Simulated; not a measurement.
# SiO+ (quartet): correlated methods under varied settings at distance Si1–O2 = 1.714 Å

What do other methods and options give for SiO+ (quartet) at this geometry, and how long do they take?

Computed with an electronic-structure code, Gaussian basis. Level: the settings change from run to run.

19 further runs of the same task are left out: 12 that didn't finish, 7 set aside as unsound or not needed.

## (1) What is computed

The geometry derives from a PBE0/def2-TZVP stationary point (not a proven minimum). One bond is set to the value named and the two fragments are kept rigid.

2 atoms, charge 1, spin multiplicity 4.

Atoms are counted from 1 here; the program's logs count them from 0.

Bond lengths: Si1–O2 1.714 Å.

## (2) CCSD(T) on ROHF/def2-SVP

Contents of in.yaml:

```yaml
crystal:
  periodic: [false, false, false]
  atoms:
    - {symbol: Si, position_ang: [0.000000, 0.000000, 0.000000]}
    - {symbol: O, position_ang: [0.000000, 0.000000, 1.713500]}
basis:
  gaussian: {orbitals: def2-SVP}
total_charge: 1
magnetization: {spin_polarized: false, initial_magnetization: 3}
correlation: {method: ccsd_t, electrons: outside_noble_gas}
output: {forces: true}
```

Launch:

```
$ dft run in.yaml --threads 1 --pin off --events-out ev --progress --plain --max-ram 2393MiB
```

Output (excerpt; [...] marks lines left out):

```text
Functional definition: HF
  name "HF"
  cite "Fock, Z. Phys. 61, 126 (1930) doi:10.1007/BF01340294"
  parent pbe
[...]
294 factors; integrals over basis functions are off by at most 7.1e-4 eV
[...]
mean field -9882.12270043 eV, -363.1613108974 hartree, gradient 2.7e-6 eV, S^2 3.750000; 15 other end points of the search recorded, 0 dependent functions left out
[...]
determinant -9882.12270043 eV, -363.1613108974 hartree, with singles and doubles -9887.65097068 eV, -363.3644710820 hartree
determinant -9881.82164151 eV, -363.1502471860 hartree, with singles and doubles -9887.30029099 eV, -363.3515838411 hartree
determinant -9881.18608231 eV, -363.1268908165 hartree, with singles and doubles -9886.30151588 eV, -363.3148795327 hartree
determinant -9879.18337776 eV, -363.0532927816 hartree, with singles and doubles -9884.52242606 eV, -363.2494991877 hartree
determinant -9882.12270043 eV, -363.1613108974 hartree, with singles and doubles -9887.66354554 eV, -363.3649331994 hartree
determinant -9881.82164151 eV, -363.1502471860 hartree, with singles and doubles -9887.30761127 eV, -363.3518528565 hartree
[...]
6 core orbitals not correlated: weight in the atoms' cores, before any rotation towards them, 1.000 or more for the frozen orbitals, at most 0.000 for the correlated occupied ones
reference -9882.12270043 eV, -363.1613108974 hartree; 6, 3 occupied and 20, 23 virtual orbitals, 294 factors
second order -4.83567959 eV of doubles, -0.12166463 eV of singles
cycle   1  -5.54084415 eV  change    9.6e-7 eV  update   2.6e-6
[...]
cycle   5  -5.54084843 eV  change   -1.1e-7 eV  update   1.7e-7
perturbative correction -0.20193168 eV, -0.0074208522 hartree
[...]
Total energy: -9887.86548054 eV, -363.3723541739 hartree
Atom 0 at     0.000000     0.000000     0.000000 Å, force     0.000000     0.000000    -0.892552 eV/Å
Atom 1 at     0.000000     0.000000     1.713500 Å, force     0.000000    -0.000000     0.892552 eV/Å
Dipole moment:     0.000000    -0.000000    -0.634669 e Å
```

It took 2.1 s on 1 thread of Intel Xeon 6975P-C, shared host.

From the report: correlation -5.7428 eV; T1 0.045; largest double amplitude 0.07.

## (3) MRCISD+Q(relaxed)(5,8)/6-31G

Contents of in.yaml:

```yaml
crystal:
  periodic: [false, false, false]
  atoms:
    - {symbol: Si, position_ang: [0.000000, 0.000000, 0.000000]}
    - {symbol: O, position_ang: [0.000000, 0.000000, 1.713500]}
basis:
  gaussian: {orbitals: 6-31G}
total_charge: 1
magnetization: {spin_polarized: false, initial_magnetization: 3}
correlation: {method: fic_mrcisd_q_relaxed, electrons: outside_noble_gas, active_space: {window: {electrons: 5, orbitals: 8}}}
```

Same command.

Output (excerpt; [...] marks lines left out):

```text
Functional definition: HF
  name "HF"
  cite "Fock, Z. Phys. 61, 126 (1930) doi:10.1007/BF01340294"
  parent pbe
[...]
215 factors; integrals over basis functions are off by at most 1.4e-4 eV
[...]
mean field -9884.78401618 eV, -363.2591124475 hartree, gradient 2.4e-6 eV, S^2 3.750000; 15 other end points of the search recorded, 0 dependent functions left out
reference -9884.78401618 eV, -363.2591124475 hartree; 12, 9 occupied and 10, 13 virtual orbitals, 215 factors
state -9886.08153193 eV, -363.3067952718 hartree
contracted CI cycle   1: correlation 0.00000000 eV, 0.0000000000 hartree, residual 1.28e1 eV
contracted CI cycle   2: correlation -1.99262250 eV, -0.0732275261 hartree, residual 2.56e0 eV
contracted CI cycle   3: correlation -2.13037710 eV, -0.0782899144 hartree, residual 1.47e0 eV
contracted CI cycle   4: correlation -2.18824011 eV, -0.0804163408 hartree, residual 9.41e-1 eV
[...]
contracted CI cycle  10: correlation -2.65844458 eV, -0.0976960363 hartree, residual 1.06e-2 eV
contracted CI cycle  11: correlation -2.65844649 eV, -0.0976961066 hartree, residual 5.60e-3 eV
contracted CI cycle  12: correlation -2.65844712 eV, -0.0976961298 hartree, residual 3.06e-3 eV
contracted CI cycle  13: correlation -2.65844734 eV, -0.0976961380 hartree, residual 1.63e-3 eV
contracted CI cycle  14: correlation -2.65844740 eV, -0.0976961401 hartree, residual 7.31e-4 eV
state -9885.87762671 eV, -363.2993018932 hartree; corrected -9888.71751065 eV, -363.4036657029 hartree
state -9885.87762671 eV, -363.2993018932 hartree; corrected -9888.71751065 eV, -363.4036657029 hartree
the orbitals are reached from a further start. From the first start the search ends at -9886.08150890 eV, -363.3067944255 hartree
WARN: the results are in doubt because another end's mean lies 0.204 eV lower, and its corrected mean 0.236 eV higher
Total energy: -9888.71751065 eV, -363.4036657029 hartree
In doubt: another end's mean lies 0.204 eV lower, and its corrected mean 0.236 eV higher
```

It took 7 s on 1 thread of Intel Xeon 6975P-C, shared host.

From the report: 150 determinants; active occupations 1.48, 1.48, 0.99, 0.51, 0.51, 0.01, 0.01, 0.01. The program marks this result as in doubt; its last lines say why.

## (4) CCSDT on UHF/6-31G

Contents of in.yaml:

```yaml
crystal:
  periodic: [false, false, false]
  atoms:
    - {symbol: Si, position_ang: [0.000000, 0.000000, 0.000000]}
    - {symbol: O, position_ang: [0.000000, 0.000000, 1.713500]}
basis:
  gaussian: {orbitals: 6-31G}
total_charge: 1
magnetization: {spin_polarized: true, initial_magnetization: 3}
correlation: {method: ccsdt, electrons: valence}
scf: {lower_state_search: light}
```

Same command.

Output (excerpt; [...] marks lines left out):

```text
Functional definition: HF
  name "HF"
  cite "Fock, Z. Phys. 61, 126 (1930) doi:10.1007/BF01340294"
  parent pbe
[...]
393 factors; integrals over basis functions are off by at most 3.4e-8 eV
[...]
mean field -9885.04427449 eV, -363.2686767637 hartree, gradient 2.3e-6 eV, S^2 3.793761; 17 other end points of the search recorded, 0 dependent functions left out
determinant -9885.04427449 eV, -363.2686767637 hartree, with singles and doubles -9888.27832976 eV, -363.3875261027 hartree
determinant -9884.78830179 eV, -363.2592699407 hartree, with singles and doubles -9887.90827468 eV, -363.3739268297 hartree
determinant -9884.30897576 eV, -363.2416550341 hartree, with singles and doubles -9886.75917837 eV, -363.3316983192 hartree
determinant -9881.76068073 eV, -363.1480069189 hartree, with singles and doubles -9885.02420286 eV, -363.2679391452 hartree
determinant -9885.04427449 eV, -363.2686767637 hartree, with singles and doubles -9888.30092235 eV, -363.3883563653 hartree
determinant -9884.78830179 eV, -363.2592699407 hartree, with singles and doubles -9887.91205778 eV, -363.3740658560 hartree
6 core orbitals not correlated: weight in the atoms' cores, before any rotation towards them, 1.000 or more for the frozen orbitals, at most 0.000 for the correlated occupied ones
reference -9885.04427449 eV, -363.2686767637 hartree; 6, 3 occupied and 10, 13 virtual orbitals, 393 factors
second order -2.67030736 eV of doubles, -0.00000000 eV of singles
cycle   1  -2.87563093 eV  change   -2.1e-1 eV  update   8.4e-2
[...]
cycle   9  -3.58971412 eV  change    3.2e-7 eV  update   5.9e-8
WARN: these amplitudes may be one of several solutions (largest doubles amplitude 0.76, level shift 0.00 eV)
Total energy: -9888.63398860 eV, -363.4005963243 hartree
```

Wall time 2.6 s (1 thread of Intel Xeon 6975P-C, shared host).

From the report: ⟨S²⟩ of the determinant 3.794 (pure quartet: 3.75); correlation -3.5897 eV; T1 0.051; largest double amplitude 0.76. The report flags that the cluster equations may have other roots.

## (5) CISD/def2-TZVP

Contents of in.yaml:

```yaml
crystal:
  periodic: [false, false, false]
  atoms:
    - {symbol: Si, position_ang: [0.000000, 0.000000, 0.000000]}
    - {symbol: O, position_ang: [0.000000, 0.000000, 1.713500]}
basis:
  gaussian: {orbitals: def2-TZVP}
total_charge: 1
magnetization: {spin_polarized: false, initial_magnetization: 3}
correlation: {active_space: {ras: {orbitals: [3, 3, 56], electrons: 9, max_holes: 2, max_particles: 2}, fixed_orbitals: true}}
```

Same command.

Output (excerpt; [...] marks lines left out):

```text
Functional definition: HF
  name "HF"
  cite "Fock, Z. Phys. 61, 126 (1930) doi:10.1007/BF01340294"
  parent pbe
[...]
418 factors; integrals over basis functions are off by at most 1.3e-3 eV
[...]
mean field -9887.63485436 eV, -363.3638788180 hartree, gradient 5.7e-7 eV, S^2 3.750000; 14 other end points of the search recorded, 0 dependent functions left out
reference -9887.63485436 eV, -363.3638788180 hartree; 12, 9 occupied and 56, 59 virtual orbitals, 418 factors
state -9894.18991437 eV, -363.6047728303 hartree
Total energy: -9894.18991437 eV, -363.6047728303 hartree
```

Wall time 9.5 s (1 thread of Intel Xeon 6975P-C, shared host).

From the report: 96,913 determinants.

## (6) CCSD(T)/def2-SVPD

Contents of in.yaml:

```yaml
crystal:
  periodic: [false, false, false]
  atoms:
    - {symbol: Si, position_ang: [0.000000, 0.000000, 0.000000]}
    - {symbol: O, position_ang: [0.000000, 0.000000, 1.713500]}
basis:
  gaussian: {orbitals: def2-SVPD}
total_charge: 1
magnetization: {spin_polarized: false, initial_magnetization: 3}
hamiltonian: {xc: {name: PBE0}}
correlation: {method: ccsd_t, electrons: all, diis_vectors: 4}
accuracy: high
output: {forces: true}
```

Same command.

Output (excerpt; [...] marks lines left out):

```text
Functional definition: PBE0
  name "PBE0"
  cite "Adamo & Barone, J. Chem. Phys. 110, 6158 (1999) doi:10.1063/1.478522"
  cite "Perdew, Burke & Ernzerhof, Phys. Rev. Lett. 77, 3865 (1996) doi:10.1103/PhysRevLett.77.3865"
  parent pbe
[...]
772 factors; integrals over basis functions are off by at most 3.4e-9 eV
[...]
mean field -9899.69763020 eV, -363.8071776536 hartree, gradient 7.8e-8 eV, S^2 3.750000; 2 other end points of the search recorded, 0 dependent functions left out
[...]
reference -9881.96622185 eV, -363.1555604157 hartree; 12, 9 occupied and 35, 38 virtual orbitals, 772 factors
second order -5.78029093 eV of doubles, -0.43132722 eV of singles
cycle   1  -6.04956292 eV  change    1.5e-1 eV  update   1.0e-1
[...]
cycle  35  -6.36785314 eV  change   4.0e-10 eV  update   1.4e-9
perturbative correction -0.25450849 eV, -0.0093530143 hartree
[...]
Total energy: -9888.58858347 eV, -363.3989277164 hartree
Atom 0 at     0.000000     0.000000     0.000000 Å, force    -0.000000    -0.000000    -0.974907 eV/Å
Atom 1 at     0.000000     0.000000     1.713500 Å, force    -0.000000    -0.000000     0.974907 eV/Å
Dipole moment:    -0.000000    -0.000000    -0.631331 e Å
```

It took 21 s on 1 thread of Intel Xeon 6975P-C, shared host; peak memory 0.34 GiB.

From the report: correlation -6.6224 eV; T1 0.014; largest double amplitude 0.06. The orbitals are Kohn-Sham ones, so correlation energy and T1 don't compare with those on Hartree-Fock orbitals.

## (7) CISD/def2-SVP

Contents of in.yaml:

```yaml
crystal:
  periodic: [false, false, false]
  atoms:
    - {symbol: Si, position_ang: [0.000000, 0.000000, 0.000000]}
    - {symbol: O, position_ang: [0.000000, 0.000000, 1.713500]}
basis:
  gaussian: {orbitals: def2-SVP}
total_charge: 1
magnetization: {spin_polarized: false, initial_magnetization: 3}
correlation: {active_space: {ras: {orbitals: [9, 3, 20], electrons: 21, max_holes: 2, max_particles: 2}, fixed_orbitals: true}}
output: {forces: true}
```

Same command.

Output (excerpt; [...] marks lines left out):

```text
Functional definition: HF
  name "HF"
  cite "Fock, Z. Phys. 61, 126 (1930) doi:10.1007/BF01340294"
  parent pbe
[...]
294 factors; integrals over basis functions are off by at most 7.1e-4 eV
[...]
mean field -9882.12270043 eV, -363.1613108974 hartree, gradient 2.7e-6 eV, S^2 3.750000; 14 other end points of the search recorded, 0 dependent functions left out
reference -9882.12270043 eV, -363.1613108974 hartree; 12, 9 occupied and 20, 23 virtual orbitals, 294 factors
state -9887.66726757 eV, -363.3650699817 hartree
[...]
Total energy: -9887.66726757 eV, -363.3650699817 hartree
Atom 0 at     0.000000     0.000000     0.000000 Å, force     0.000000    -0.000000    -0.417920 eV/Å
Atom 1 at     0.000000     0.000000     1.713500 Å, force    -0.000000     0.000000     0.417920 eV/Å
Dipole moment:    -0.000000     0.000000    -0.698848 e Å
```

Run time: 22 s. Hardware: 1 thread of Intel Xeon 6975P-C, shared host.

From the report: 109,453 determinants.

## (8) All runs side by side

Where basis and cores are those of an earlier FCI/6-31G run (-9888.6729 eV), and the state is the same kind, the miss against it is given. † marks a result that the program doubts.

| level | correlated | functions | energy (eV) | from FCI (meV) | time |
| --- | --- | --- | --- | --- | --- |
| CCSD(T) on ROHF/def2-SVP | outside noble gas | 32 | -9887.8655 |  | 2.1 s |
| MRCISD+Q(relaxed)(5,8)/6-31G † | outside noble gas | 22 | -9888.7175 | -44.6 | 7 s |
| CCSDT on UHF/6-31G † | valence | 22 | -9888.6340 | 38.9 | 2.6 s |
| CISD/def2-TZVP | outside noble gas | 68 | -9894.1899 |  | 9.5 s |
| CCSD(T)/def2-SVPD (on PBE0 orbitals) | all | 47 | -9888.5886 |  | 21 s |
| CISD/def2-SVP | all | 32 | -9887.6673 |  | 22 s |

## (9) Summary of results

| quantity | value |
| --- | --- |
| runs | 6 |
| quickest | CCSD(T) on ROHF/def2-SVP, 2.1 s |
| slowest | CISD/def2-SVP, 22 s |

What this shows: Total energies in different bases, with other cores or another treatment of relativity can't be set against each other. CISD/def2-SVP took 10 times as long as CCSD(T) on ROHF/def2-SVP; the jobs differ in more than the method. Among the correlated runs with a miss given, it spans -45 to +39 meV.
